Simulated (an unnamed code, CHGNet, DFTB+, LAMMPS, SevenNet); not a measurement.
# 2H MoS2, elastic constant C44

Reference value: 19 GPa (measured, temperature not stated, not corrected to a static lattice; as tabulated in Guerrero et al. (2021), arXiv:2010.02198).

```
level (code)               value (GPa)  cell (Å³/atom)
-------------------------  -----------  --------------
REBO MoS.rebomos (LAMMPS)          5.9           17.62
DFTB cp2k-nonscc (DFTB+)             …           20.46
CHGNet 0.3.0 (CHGNet)              0.3           25.86
SevenNet-0 (SevenNet)              0.3           20.95
SevenNet-l3i5 (SevenNet)           0.1           21.52
LDA (unnamed code)                         …           16.99
PBEsol (unnamed code)                   10.9           17.92
r²SCAN (unnamed code)                    7.5           19.02
```

Problem. What belongs in the gaps?

Solution. 
- DFTB cp2k-nonscc (DFTB+), value (GPa): 7.1
- LDA (unnamed code), value (GPa): 20.4

Differences against the reference: REBO MoS.rebomos -69 %, DFTB cp2k-nonscc -63 %, CHGNet 0.3.0 -98 %, SevenNet-0 -98 %, SevenNet-l3i5 -99 %, LDA +7.4 %, PBEsol -43 %, r²SCAN -61 %.

Leaving aside REBO MoS.rebomos, which can be fitted to such values or carry a doubt: The reference's temperature isn't stated, so close values are not ranked against it. Off by more than 25 % (a bound picked here): DFTB cp2k-nonscc (-63 %), CHGNet 0.3.0 (-98 %), SevenNet-0 (-98 %), SevenNet-l3i5 (-99 %), PBEsol (-43 %), r²SCAN (-61 %). C44 is the sliding of the layers over each other. None of these levels has a dispersion term (the machine-learned potentials are trained on PBE and PBE+U data), so the layers are held too weakly and slide too easily. LDA has none either: its closeness rests on its overbinding, not on a description of dispersion.

The reference has no zero-point or thermal correction, while the calculations are for a static lattice, so the differences are not the levels' errors alone. A static lattice is as a rule stiffer than a warm one, by over a tenth in soft solids.  DFTB cp2k-nonscc: this tight-binding set is not self-consistent in the charges. LDA, PBEsol, r²SCAN: the cell comes from a level without a dispersion term, which matters for the spacing of layers, chains or molecules. Each level is taken at its own relaxed cell. Cutoffs differ between the levels. The unnamed code's density-functional and Hartree–Fock values are scalar-relativistic unless marked +SOC, with PAW data made under PBE.

Empirical potentials (REBO MoS.rebomos) are fitted to chosen data, which need not cover the solid at hand: agreement can be built in, and what lay outside the fit can be far off. Machine-learned potentials (CHGNet 0.3.0, SevenNet-0, SevenNet-l3i5) are trained on DFT data, which may include these solids.

Differences are worked out from the printed values.
